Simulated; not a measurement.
Q: EuO (rock salt, space group No. 225) is relaxed with PBEsol (plane waves, PAW). What lattice parameters of the conventional cell result?

A: a = 4.968 Å.

These are the values of the symmetrised cell.

Q: Is it a metal or does it have a gap at this level?

A: No gap at this level.

Measured, for comparison: gap (eV) 1.12 [compiled measured gap; temperature not stated; sources disagree; as given in Manish Kothakonda, Aaron D. Kaplan, Eric B. Isaacs et al., ACS Materials Au (2022), arXiv:2208.02841] against 0.00 (no spin–orbit coupling); a (Å) 5.127 [0 K or low temperature; 10 K; as given in arXiv:1203.6771] against 4.968. The calculation is for a static lattice.

Space group Fm-3m (rock salt). The cell was relaxed with PBEsol under the symmetry of its start. The final state is ferromagnetic, chosen from 3 collinear starts compared on coarse meshes (ties went to the first, and starts can fall back to one state), not a proven ground state. Textbook magnetic order: ferromagnetic. Caveat: open 4f shells can settle in a state that is not the lowest. No Hubbard U is applied. Scalar-relativistic: spin–orbit coupling is off unless named, which matters more the heavier the elements.

Potentials: the later of the program's two PAW sets.
